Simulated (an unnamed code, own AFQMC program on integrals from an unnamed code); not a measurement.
# AlNH (doublet): AFQMC on the coupled-cluster ladder, cc-pVDZ, part 2 of 3

unnamed code, Gaussian basis, and an in-house AFQMC program on its integrals; all values are calculated; cc-pVDZ, frozen cores. The steps go on from the part before.

### Step 12. Phaseless AFQMC, single-determinant trial on ROHF

It reads the integrals that the CCSD(T) run on this determinant wrote.

Run with:

```console
$ afqmc ham --method phaseless --trial hf --walkers 4000 --populations 20 --least-time 40 --time-step 0.005 --steps-per-block 20 --equilibration-blocks 112 --max-blocks 4000 --target-error 0.0009000000000000001 --factor-cut 1e-05 --start spin_pure --seed 7271 --taylor-order 6
```

Standard output:

```text
orbitals 31  electrons 5 4  factors 227 of 362
reference energy -296.89067963 Eh
CCSD correlation -0.22156144 Eh in 17 cycles, weight of the determinant in the CISD state 0.7440
energy of the start -296.890681 Eh
 block  time / (1/Eh)  mean weight  energy / Eh
     1     0.100  1.0012  -296.939566
     2     0.200  1.0011  -296.976114
     3     0.300  1.0017  -297.002292
     4     0.400  1.0010  -297.020383
     5     0.500  1.0012  -297.035752
     6     0.600  1.0010  -297.045910
     7     0.700  1.0006  -297.054802
     8     0.800  1.0006  -297.065185
     9     0.900  1.0004  -297.071724
    10     1.000  1.0003  -297.074087
    11     1.100  1.0000  -297.080692
    16     1.600  1.0002  -297.092249
    21     2.100  1.0001  -297.096938
    26     2.600  0.9996  -297.097372
    31     3.100  0.9999  -297.100980
    36     3.600  0.9999  -297.102627
    41     4.100  1.0000  -297.108466
    46     4.600  0.9999  -297.109987
    51     5.100  0.9998  -297.109690
    56     5.600  1.0002  -297.112500
    61     6.100  1.0000  -297.110162
    66     6.600  0.9999  -297.109735
    71     7.100  0.9996  -297.114019
    76     7.600  1.0000  -297.117243
    81     8.100  1.0002  -297.111430
    86     8.600  0.9998  -297.113679
    91     9.100  1.0003  -297.116581
    96     9.600  1.0002  -297.112245
   101    10.100  0.9998  -297.113259
   106    10.600  1.0000  -297.109426
   111    11.100  0.9999  -297.118977
   116    11.600  1.0002  -297.114624
   121    12.100  0.9999  -297.114942
   126    12.600  1.0001  -297.117822
   131    13.100  1.0000  -297.117088
   136    13.600  1.0003  -297.111889
   141    14.100  1.0000  -297.112335
   146    14.600  0.9999  -297.112205
   151    15.100  0.9995  -297.114223
   156    15.600  0.9998  -297.109462
   161    16.100  1.0001  -297.114158
   166    16.600  1.0002  -297.113901
   171    17.100  1.0000  -297.112188
   176    17.600  0.9999  -297.121978
   181    18.100  0.9994  -297.111184
   186    18.600  0.9994  -297.114968
   191    19.100  1.0001  -297.113469
   196    19.600  1.0003  -297.116928
   201    20.100  1.0004  -297.119690
   206    20.600  0.9997  -297.121569
   211    21.100  1.0001  -297.117629
   216    21.600  1.0001  -297.113285
   221    22.100  1.0002  -297.118456
error from the spread of 20 populations
energy -297.116172 +/- 0.000891 Eh
```

Energy -8084.9429 ± 0.0243 eV. Caveats: constraint bias not in the error.

### Step 13. Free-projection AFQMC, CISD trial on ROHF

It reads the integrals that the CCSD(T) run on this determinant wrote.

Run with:

```console
$ afqmc ham --method free --trial cisd --walkers 4000 --time-step 0.03 --max-blocks 4000 --target-error 0.00036 --factor-cut 1e-05 --seed 7995 --times 0,0.3,0.6,1.2,1.8,2.4,3.6,4.8,6 --taylor-order 8
```

Standard output:

```text
orbitals 31  electrons 5 4  factors 227 of 362
reference energy -296.89067963 Eh
CCSD correlation -0.22156144 Eh in 17 cycles, weight of the determinant in the CISD state 0.7440
repeat  energy at the last time / Eh  error
    10  -297.123512  0.000563
    20  -297.122724  0.000522
    30  -297.122446  0.000444
    40  -297.122498  0.000351
time / (1/Eh)  energy / Eh  error  mean overlap
  0.00  -297.112316  0.000074  1.3442
  0.30  -297.117177  0.000082  1.3437
  0.60  -297.119231  0.000083  1.3438
  1.20  -297.120684  0.000102  1.3503
  1.80  -297.121383  0.000134  1.3559
  2.40  -297.121758  0.000157  1.3617
  3.60  -297.122333  0.000202  1.3713
  4.80  -297.122305  0.000274  1.3898
  6.00  -297.122563  0.000349  1.4001
energy -297.122563 +/- 0.000349 Eh
```

Energy -8085.1168 ± 0.0095 eV. Caveats: remainder of the start not in the error.

### Step 14. Free-projection AFQMC, CISD trial on ROHF (settings varied)

It reads the integrals that the CCSD(T) run on this determinant wrote.

Run with:

```console
$ afqmc ham --method free --trial cisd --walkers 50 --time-step 0.01 --max-blocks 120 --target-error 0.00072 --factor-cut 1e-05 --seed 7715 --times 0.0,0.2,0.4,0.8,1.2 --taylor-order 8
```

Standard output:

```text
orbitals 31  electrons 5 4  factors 227 of 362
reference energy -296.89067963 Eh
CCSD correlation -0.22156144 Eh in 17 cycles, weight of the determinant in the CISD state 0.7440
repeat  energy at the last time / Eh  error
    10  -297.121569  0.001855
    20  -297.122337  0.001576
    30  -297.121795  0.001192
    40  -297.121432  0.001033
    50  -297.121822  0.000929
    60  -297.121568  0.000806
    70  -297.120892  0.000767
    80  -297.120588  0.000713
time / (1/Eh)  energy / Eh  error  mean overlap
  0.00  -297.112237  0.000526  1.3448
  0.20  -297.115909  0.000484  1.3512
  0.40  -297.118249  0.000480  1.3361
  0.80  -297.119452  0.000552  1.3369
  1.20  -297.120677  0.000710  1.3439
energy -297.120677 +/- 0.000710 Eh
```

Energy -8085.0655 ± 0.0193 eV. Caveats: remainder of the start not in the error.

### Step 15. CCSD(T) on UHF

Input file in.yaml:

```yaml
crystal:
  periodic: [false, false, false]
  atoms:
    - {symbol: Al, position_ang: [0.000000, 0.032676, 0.636525]}
    - {symbol: N, position_ang: [0.000000, -0.106661, -1.095305]}
    - {symbol: H, position_ang: [0.000000, 0.607486, -1.818390]}
basis:
  gaussian: {orbitals: cc-pVDZ}
magnetization: {spin_polarized: true, initial_magnetization: 1}
correlation: {method: ccsd_t, electrons: outside_noble_gas, hamiltonian_folder: ham}
```

Run with:

```console
$ dft run in.yaml --threads 1 --pin off --events-out ev --progress --plain --max-ram 16896MiB --backend cuda --devices 0, --max-vram 18GiB
```

Standard output, shortened:

```text
Functional definition: HF
  name "HF"
  cite "Fock, Z. Phys. 61, 126 (1930) doi:10.1007/BF01340294"
  parent pbe
[...]
362 factors; integrals over basis functions are off by at most 1.2e-3 eV
[...]
mean field -8079.09016444 eV, -296.9010873391 hartree, gradient 2.7e-6 eV, S^2 0.932090; 23 other end points of the search recorded, 0 dependent functions left out
[...]
6 core orbitals not correlated: weight in the atoms' cores, before any rotation towards them, 1.000 or more for the frozen orbitals, at most 0.000 for the correlated occupied ones
reference -8079.04826458 eV, -296.8995475479 hartree; 5, 4 occupied and 26, 27 virtual orbitals, 362 factors
second order -4.85960449 eV of doubles, -0.00000000 eV of singles
cycle   1  -5.78818874 eV  change    3.3e-6 eV  update   4.1e-6
perturbative correction -0.20588017 eV, -0.0075659567 hartree
Total energy: -8085.04233349 eV, -297.1198255174 hartree
```

It took 22 s on 1 × NVIDIA H100 80GB HBM3 with 1 thread of AMD EPYC 7R13 (Zen 3), shared host; peak host memory 1.6 GiB.

From the report: ⟨S²⟩ of the determinant 0.959 (pure doublet: 0.75); correlation -5.9941 eV; T1 0.070; largest double amplitude 0.08.

This run also writes the integrals to the folder ham.

### Step 16. CCSDT(Q) on UHF

Changes to in.yaml since step 15:

```diff
@@ -9,2 +9,2 @@
 magnetization: {spin_polarized: true, initial_magnetization: 1}
-correlation: {method: ccsd_t, electrons: outside_noble_gas, hamiltonian_folder: ham}
+correlation: {method: ccsdt_q, electrons: outside_noble_gas}
```

The command is unchanged.

Standard output, shortened:

```text
Functional definition: HF
  name "HF"
  cite "Fock, Z. Phys. 61, 126 (1930) doi:10.1007/BF01340294"
  parent pbe
[...]
685 factors; integrals over basis functions are off by at most 1.2e-7 eV
[...]
mean field -8079.09024527 eV, -296.9010903096 hartree, gradient 2.7e-6 eV, S^2 0.932094; 23 other end points of the search recorded, 0 dependent functions left out
[...]
reference -8079.04834510 eV, -296.8995505068 hartree; 5, 4 occupied and 26, 27 virtual orbitals, 685 factors
second order -4.85961925 eV of doubles, -0.00000000 eV of singles
cycle   1  -5.27688467 eV  change   -4.2e-1 eV  update   9.9e-2
[...]
cycle  30  -6.05912870 eV  change   -2.9e-7 eV  update   2.0e-7
perturbative correction -0.03352790 eV, -0.0012321276 hartree
Total energy: -8085.14100170 eV, -297.1234515070 hartree
```

Wall time 26 s (1 × NVIDIA H100 80GB HBM3 with 1 thread of AMD EPYC 7R13 (Zen 3), shared host); peak host memory 1.6 GiB.

From the report: ⟨S²⟩ of the determinant 0.959 (pure doublet: 0.75); correlation -6.0927 eV; T1 0.086; largest double amplitude 0.11.

### Step 17. CCSDTQ on UHF

Changes to in.yaml since step 16:

```diff
@@ -9,2 +9,2 @@
 magnetization: {spin_polarized: true, initial_magnetization: 1}
-correlation: {method: ccsdt_q, electrons: outside_noble_gas}
+correlation: {method: ccsdtq, electrons: outside_noble_gas}
```

Launched as before.

Standard output, shortened:

```text
Functional definition: HF
  name "HF"
  cite "Fock, Z. Phys. 61, 126 (1930) doi:10.1007/BF01340294"
  parent pbe
[...]
685 factors; integrals over basis functions are off by at most 1.2e-7 eV
[...]
mean field -8079.09024527 eV, -296.9010903096 hartree, gradient 2.7e-6 eV, S^2 0.932094; 23 other end points of the search recorded, 0 dependent functions left out
[...]
6 core orbitals not correlated: weight in the atoms' cores, before any rotation towards them, 1.000 or more for the frozen orbitals, at most 0.000 for the correlated occupied ones
reference -8079.04834510 eV, -296.8995505068 hartree; 5, 4 occupied and 26, 27 virtual orbitals, 685 factors
second order -4.85961925 eV of doubles, -0.00000000 eV of singles
cycle   1  -5.27688467 eV  change   -4.2e-1 eV  update   9.9e-2
[...]
cycle  34  -6.08479927 eV  change    7.2e-7 eV  update   4.7e-7
Total energy: -8085.13314437 eV, -297.1231627556 hartree
```

Wall time 74 s (1 × NVIDIA H100 80GB HBM3 with 1 thread of AMD EPYC 7R13 (Zen 3), shared host); peak host memory 1.6 GiB.

From the report: ⟨S²⟩ of the determinant 0.959 (pure doublet: 0.75); correlation -6.0848 eV; T1 0.088; largest double amplitude 0.11.

### Step 18. CCSD(T) on UHF

Changes to in.yaml since step 17:

```diff
@@ -7,4 +7,4 @@
 basis:
-  gaussian: {orbitals: cc-pVDZ}
+  gaussian: {orbitals: def2-TZVPP}
 magnetization: {spin_polarized: true, initial_magnetization: 1}
-correlation: {method: ccsdtq, electrons: outside_noble_gas}
+correlation: {method: ccsd_t, electrons: outside_noble_gas}
```

Launched as before.

Standard output, shortened:

```text
Functional definition: HF
  name "HF"
  cite "Fock, Z. Phys. 61, 126 (1930) doi:10.1007/BF01340294"
  parent pbe
[...]
531 factors; integrals over basis functions are off by at most 9.4e-4 eV
[...]
mean field -8079.93410257 eV, -296.9321014934 hartree, gradient 2.6e-6 eV, S^2 0.929890; 24 other end points of the search recorded, 0 dependent functions left out
[...]
6 core orbitals not correlated: weight in the atoms' cores, before any rotation towards them, 1.000 or more for the frozen orbitals, at most 0.000 for the correlated occupied ones
reference -8079.88236430 eV, -296.9302001471 hartree; 5, 4 occupied and 76, 77 virtual orbitals, 531 factors
second order -6.08351768 eV of doubles, -0.00000000 eV of singles
cycle   1  -6.94235752 eV  change    8.0e-7 eV  update   3.3e-6
perturbative correction -0.31293891 eV, -0.0115002930 hartree
Total energy: -8087.13766073 eV, -297.1968273731 hartree
```

Wall time 30 s (1 × NVIDIA H100 80GB HBM3 with 1 thread of AMD EPYC 7R13 (Zen 3), shared host); peak host memory 1.6 GiB.

From the report: ⟨S²⟩ of the determinant 0.961 (pure doublet: 0.75); correlation -7.2553 eV; T1 0.072; largest double amplitude 0.08.

### Step 19. CCSD(T) on UHF

Changes to in.yaml since step 18:

```diff
@@ -7,3 +7,3 @@
 basis:
-  gaussian: {orbitals: def2-TZVPP}
+  gaussian: {orbitals: "def2-QZVPP.json"}
 magnetization: {spin_polarized: true, initial_magnetization: 1}
```

Launched as before.

Standard output, shortened:

```text
Functional definition: HF
  name "HF"
  cite "Fock, Z. Phys. 61, 126 (1930) doi:10.1007/BF01340294"
  parent pbe
[...]
940 factors; integrals over basis functions are off by at most 8.5e-4 eV
[...]
mean field -8080.19428491 eV, -296.9416630181 hartree, gradient 2.1e-6 eV, S^2 0.937404; 25 other end points of the search recorded, 0 dependent functions left out
[...]
reference -8080.14508842 eV, -296.9398550805 hartree; 5, 4 occupied and 146, 147 virtual orbitals, 940 factors
second order -6.55761300 eV of doubles, -0.00000000 eV of singles
cycle   1  -7.33929756 eV  change    3.2e-6 eV  update   5.1e-6
cycle   2  -7.33929504 eV  change    2.5e-6 eV  update   4.2e-6
perturbative correction -0.35277038 eV, -0.0129640723 hartree
Total energy: -8087.83715384 eV, -297.2225332706 hartree
```

It took 42 s on 1 × NVIDIA H100 80GB HBM3 with 1 thread of AMD EPYC 7R13 (Zen 3), shared host; peak host memory 1.6 GiB.

From the report: ⟨S²⟩ of the determinant 0.965 (pure doublet: 0.75); correlation -7.6921 eV; T1 0.074; largest double amplitude 0.06.

### Step 20. PBE (unrestricted)

Changes to in.yaml since step 19:

```diff
@@ -7,4 +7,5 @@
 basis:
-  gaussian: {orbitals: "def2-QZVPP.json"}
+  gaussian: {orbitals: def2-TZVP}
 magnetization: {spin_polarized: true, initial_magnetization: 1}
-correlation: {method: ccsd_t, electrons: outside_noble_gas}
+hamiltonian: {xc: {name: PBE}}
+output: {orbitals: {seedname: orbitals}}
```

Run with:

```console
$ dft run in.yaml --threads 1 --pin off --events-out ev --progress --plain --max-ram 5632MiB --backend cpu
```

Standard output, shortened:

```text
Functional definition: PBE
  name "PBE"
  cite "Perdew, Burke & Ernzerhof, Phys. Rev. Lett. 77, 3865 (1996) doi:10.1103/PhysRevLett.77.3865"
  parent pbe
[...]
458 factors; their error is unknown
[...]
mean field -8096.62084490 eV, -297.5453279632 hartree, gradient 3.2e-6 eV, S^2 0.767084; 4 other end points of the search recorded, 0 dependent functions left out
reference -8096.62087318 eV, -297.5453290028 hartree; 11, 10 occupied and 63, 64 virtual orbitals, 458 factors
Total energy: -8096.62087318 eV, -297.5453290028 hartree
```

It took 2 s on 1 thread of AMD EPYC 7R13 (Zen 3), shared host; peak memory 1.6 GiB.

From the report: ⟨S²⟩ of the determinant 0.767 (pure doublet: 0.75).

### Step 21. r2SCAN (unrestricted)

Changes to in.yaml since step 20:

```diff
@@ -9,3 +9,2 @@
 magnetization: {spin_polarized: true, initial_magnetization: 1}
-hamiltonian: {xc: {name: PBE}}
-output: {orbitals: {seedname: orbitals}}
+hamiltonian: {xc: {name: r2SCAN}}
```

The command is unchanged.

Standard output, shortened:

```text
Functional definition: r2SCAN
  name "r2SCAN"
  cite "Furness, Kaplan, Ning, Perdew & Sun, J. Phys. Chem. Lett. 11, 8208 (2020) doi:10.1021/acs.jpclett.0c02405"
  cite "Furness, Kaplan, Ning, Perdew & Sun, J. Phys. Chem. Lett. 11, 9248 (2020) doi:10.1021/acs.jpclett.0c03077"
  parent r2scan
[...]
458 factors; their error is unknown
[...]
mean field -8100.39175730 eV, -297.6839064382 hartree, gradient 8.1e-6 eV, S^2 0.804176; 6 other end points of the search recorded, 0 dependent functions left out
reference -8100.39176928 eV, -297.6839068783 hartree; 11, 10 occupied and 63, 64 virtual orbitals, 458 factors
Total energy: -8100.39176928 eV, -297.6839068783 hartree
```

Run time: 6 s. Hardware: 1 thread of AMD EPYC 7R13 (Zen 3), shared host; peak memory 1.6 GiB.

From the report: ⟨S²⟩ of the determinant 0.804 (pure doublet: 0.75).

### Step 22. PBE0 (unrestricted)

Changes to in.yaml since step 21:

```diff
@@ -9,2 +9,3 @@
 magnetization: {spin_polarized: true, initial_magnetization: 1}
-hamiltonian: {xc: {name: r2SCAN}}
+hamiltonian: {xc: {name: PBE0}}
+output: {orbitals: {seedname: orbitals}}
```

Launched as before.

Standard output, shortened:

```text
Functional definition: PBE0
  name "PBE0"
  cite "Adamo & Barone, J. Chem. Phys. 110, 6158 (1999) doi:10.1063/1.478522"
  cite "Perdew, Burke & Ernzerhof, Phys. Rev. Lett. 77, 3865 (1996) doi:10.1103/PhysRevLett.77.3865"
  parent pbe
[...]
478 factors; their error is unknown
[...]
mean field -8097.04318800 eV, -297.5608487859 hartree, gradient 1.1e-5 eV, S^2 0.793888; 3 other end points of the search recorded, 0 dependent functions left out
reference -8097.04320954 eV, -297.5608495774 hartree; 11, 10 occupied and 63, 64 virtual orbitals, 478 factors
Total energy: -8097.04320954 eV, -297.5608495774 hartree
```

It took 2.4 s on 1 thread of AMD EPYC 7R13 (Zen 3), shared host; peak memory 1.6 GiB.

From the report: ⟨S²⟩ of the determinant 0.794 (pure doublet: 0.75).

(Continued in part 3 of 3.)
